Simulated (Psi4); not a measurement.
# SVWN5/6-311+G(d,p) run of SO2F2 (sulfuryl fluoride)

Aim: the vertical electron affinity of SO2F2 (sulfuryl fluoride) at SVWN5/6-311+G**, from 2 runs. Input form: a Python script.

Program for the calculation: Psi4 1.11.

**The experiment to reproduce.**

From NIST CCCBDB, for the gas: dipole moment 1.12 D.

How close the calculation comes is told below.

**1. The system as given**

SO2F2 has 5 atoms, charge 0, and is taken as a singlet. As SMILES, `O=S(=O)(F)F`. Geometry: relaxed at PBE0-D4/def2-TZVP.

Bond lengths: O1–S2 1.404 Å, S2–O3 1.404 Å, S2–F4 1.539 Å, S2–F5 1.539 Å. Angles: O1–S2–O3 124.9°, O1–S2–F4 108.1°, O1–S2–F5 108.1°, O3–S2–F4 108.1°, O3–S2–F5 108.1°, F4–S2–F5 95.6°.

**2. Energy and gradient at SVWN5/6-311+G(d,p)**

Input file f2o2s.xyz:

```xyz
5
F2O2S
O     -0.388200    -0.151100     1.421700
S      0.070900    -0.096900     0.095900
O      1.129600    -0.862200    -0.418700
F     -1.140900    -0.267600    -0.837400
F      0.328600     1.377800    -0.261400
```

Input file run.py:

```python
import psi4

psi4.set_memory(1600000000)
psi4.set_num_threads(1)
psi4.core.set_output_file('run.log', False)

with open('f2o2s.xyz') as f:
    atoms = ''.join(f.readlines()[2:])
molecule = psi4.geometry('0 1\n' + atoms + 'symmetry c1\nno_reorient\nno_com')

psi4.set_options({
    'basis': '6-311+G**',
    'puream': True,
    'e_convergence': 1e-09,
    'd_convergence': 1e-08,
    'scf_type': 'pk',
    'dft_radial_points': 99,
    'dft_spherical_points': 590,
})

result, w = psi4.gradient('scf', dft_functional={"name": "SVWN5", "x_functionals": {"LDA_X": {}}, "c_functionals": {"LDA_C_VWN": {}}}, molecule=molecule, return_wfn=True)
psi4.oeprop(w, 'WIBERG_LOWDIN_INDICES', 'MAYER_INDICES', 'MULLIKEN_CHARGES', title='SCF')
print('gradient / Eh bohr^-1')
print(result.np.round(6))
print(f'energy = {w.energy():.10f} Eh')
```

Started as:

```
python run.py
```

run.log:

```text
[...]
  Running in c1 symmetry.
[...]
  Nuclear repulsion =  291.836081150759412
[...]
  Multiplicity = 1
[...]
  Nalpha       = 25
  Nbeta        = 25
[...]
    Number of basis functions: 118
[...]
   @RKS iter   1:  -744.34140180246652    9.60251e-01   9.22026e-03 DIIS/ADIIS
[...]
   @RKS iter  13:  -744.72720587116009   -4.54747e-12   1.14015e-09 DIIS
[...]
  @RKS Final Energy:  -744.72720587116009
   => Energetics <=
    Nuclear Repulsion Energy =            291.8360811507594121
    One-Electron Energy =               -1612.1800128161821704
    Two-Electron Energy =                 635.8127042912119578
    DFT Exchange-Correlation Energy =     -60.1959784969492731
    Empirical Dispersion Energy =           0.0000000000000000
    VV10 Nonlocal Energy =                  0.0000000000000000
    Total Energy =                       -744.7272058711600948
[...]
 Multipole Moments:
 ------------------------------------------------------------------------------------
     Multipole            Electronic (a.u.)      Nuclear  (a.u.)        Total (a.u.)
 ------------------------------------------------------------------------------------
 L = 1.  Multiply by 2.5417464519 to convert [e a0] to [Debye]
 Dipole X            :          0.3004239           -0.4631719           -0.1627480
 Dipole Y            :         -0.4107023            0.6330583            0.2223560
 Dipole Z            :          0.4048071           -0.6251214           -0.2203143
 Magnitude           :                                                    0.3527995
[...]
  -Total Gradient:
     Atom            X                  Y                   Z
    ------   -----------------  -----------------  -----------------
       1        0.012894236279     0.000204368514    -0.033498326317
       2       -0.006805933543     0.009298172454    -0.009295057626
       3       -0.026859819623     0.018847974171     0.014694042395
       4        0.026079334316     0.003360995894     0.020220439997
       5       -0.005286466587    -0.031740125349     0.007904354886
[...]
  Mulliken Charges: (a.u.)
   Center  Symbol    Alpha    Beta     Spin     Total
       1     O     4.06313  4.06313  0.00000 -0.12626
       2     S     7.82350  7.82350  0.00000  0.35301
       3     O     4.06309  4.06309  0.00000 -0.12618
       4     F     4.52513  4.52513  0.00000 -0.05027
       5     F     4.52515  4.52515  0.00000 -0.05030
   Total alpha = 25.00000, Total beta = 25.00000, Total charge = -0.00000
  Mayer Bond Indices:
[...]
```

On the terminal:

```text
gradient / Eh bohr^-1
[[ 0.012894  0.000204 -0.033498]
 [-0.006806  0.009298 -0.009295]
 [-0.02686   0.018848  0.014694]
 [ 0.026079  0.003361  0.02022 ]
 [-0.005286 -0.03174   0.007904]]
energy = -744.7272058712 Eh
```

Run time: 39 s. Hardware: 1 thread of Intel Xeon Platinum 8259CL at 2.50GHz (Skylake/Cascade Lake), shared host; peak memory 0.69 GiB.

**3. The doublet anion**

Input file f2o2s.py:

```python
import psi4

psi4.set_memory('1600 MB')
psi4.set_num_threads(1)
psi4.set_output_file('psi4.out', False)

geom = psi4.geometry("""
-1 2
O     -0.388200    -0.151100     1.421700
S      0.070900    -0.096900     0.095900
O      1.129600    -0.862200    -0.418700
F     -1.140900    -0.267600    -0.837400
F      0.328600     1.377800    -0.261400
units angstrom
symmetry c1
no_reorient
no_com
""")

psi4.set_options({
    'basis': '6-311+G**',
    'reference': 'uks',
    'puream': True,
    'e_convergence': 1e-09,
    'd_convergence': 1e-08,
    'scf_type': 'pk',
    'dft_radial_points': 99,
    'dft_spherical_points': 590,
    'maxiter': 100,
})

E, wfn = psi4.gradient('scf', dft_functional={"name": "SVWN5", "x_functionals": {"LDA_X": {}}, "c_functionals": {"LDA_C_VWN": {}}}, molecule=geom, return_wfn=True)
psi4.oeprop(wfn, 'DIPOLE', 'QUADRUPOLE', 'WIBERG_LOWDIN_INDICES')
print('gradient / Eh bohr^-1')
print(E.np.round(6))
print(f'energy = {wfn.energy():.10f} Eh')
```

Started as:

```
python f2o2s.py
```

psi4.out (excerpt; [...] marks lines left out):

```text
[...]
  Running in c1 symmetry.
[...]
  Nuclear repulsion =  291.836081150759412
[...]
  Multiplicity = 2
[...]
  Nalpha       = 26
  Nbeta        = 25
[...]
    Number of basis functions: 118
[...]
   @UKS iter   1:  -744.18287756175778    1.11878e+00   1.02630e-02 DIIS/ADIIS
[...]
   @UKS iter  14:  -744.70888535613039   -3.87672e-11   8.43290e-09 DIIS
[...]
   @S^2 Observed:                7.501788259E-01
[...]
  @UKS Final Energy:  -744.70888535613039
   => Energetics <=
    Nuclear Repulsion Energy =            291.8360811507594121
    One-Electron Energy =               -1622.4499657606236269
    Two-Electron Energy =                 646.2973236844014764
    DFT Exchange-Correlation Energy =     -60.3923244306675642
    Empirical Dispersion Energy =           0.0000000000000000
    VV10 Nonlocal Energy =                  0.0000000000000000
    Total Energy =                       -744.7088853561303949
[...]
  -Total Gradient:
     Atom            X                  Y                   Z
    ------   -----------------  -----------------  -----------------
       1        0.022951588675     0.003569424234    -0.068737652746
       2       -0.018479894247     0.025243766235    -0.025071222542
       3       -0.054882608304     0.040052368893     0.025621073507
       4        0.063864139006     0.008822113573     0.049262323548
       5       -0.013432133279    -0.077715928286     0.018950552538
[...]
 Multipole Moments:
 ------------------------------------------------------------------------------------
     Multipole            Electronic (a.u.)      Nuclear  (a.u.)        Total (a.u.)
 ------------------------------------------------------------------------------------
 L = 1.  Multiply by 2.5417464519 to convert [e a0] to [Debye]
 Dipole X            :          0.3470789           -0.4631719           -0.1160930
 Dipole Y            :         -0.4742762            0.6330583            0.1587820
 Dipole Z            :          0.4680239           -0.6251214           -0.1570975
 Magnitude           :                                                    0.2517319
 L = 2.  Multiply by 1.3450342976 to convert [e a0^2] to [Debye ang]
 Quadrupole XX       :       -122.5545318           86.3507369          -36.2037948
 Quadrupole XY       :          2.7848500           -2.1774456            0.6074044
[...]
```

The script printed:

```text
gradient / Eh bohr^-1
[[ 0.022952  0.003569 -0.068738]
 [-0.01848   0.025244 -0.025071]
 [-0.054883  0.040052  0.025621]
 [ 0.063864  0.008822  0.049262]
 [-0.013432 -0.077716  0.018951]]
energy = -744.7088853561 Eh
```

Wall time 59 s (1 thread of Intel Xeon Platinum 8259CL at 2.50GHz (Skylake/Cascade Lake), shared host); peak memory 0.69 GiB.

**4. Results**

Level: SVWN5/6-311+G**.

| quantity | value |
| --- | --- |
| singlet SO2F2: total energy | -744.72721 Eh |
| singlet SO2F2: dipole moment | 0.90 D |
| singlet SO2F2: HOMO energy | -9.26 eV |
| singlet SO2F2: LUMO energy | -2.03 eV |
| singlet SO2F2: HOMO–LUMO gap | 7.24 eV |
| singlet SO2F2: largest force on an atom | 1.849 eV/Å |
| doublet anion: total energy | -744.70889 Eh |
| doublet anion: HOMO energy (highest over α and β) | 2.52 eV |
| doublet anion: LUMO energy (lowest over α and β) | 2.85 eV |
| doublet anion: ⟨S²⟩ | 0.750 |
| doublet anion: largest force on an atom | 4.172 eV/Å |
| vertical electron affinity (to the doublet anion) | -0.499 eV |

In words: The anion lies 0.50 eV (48.1 kJ/mol) above the neutral: the electron isn't bound at this level, and such a value depends on the basis. The largest force (singlet SO2F2) is 1.85 eV/Å: the shape isn't a stationary point for this species at this level. Mulliken charges (singlet SO2F2) run from -0.13 on O1 to +0.35 on S2; in a basis this large or diffuse they mean little. At SVWN5/6-311+G**: Experiment gives 1.12 D for the dipole moment (NIST CCCBDB), so the computed value is 0.22 D (20 %) too low. The HOMO (doublet anion) lies at positive energy, 2.52 eV, as semi-local functionals often give for anions; only total energies tell whether the electron is bound.
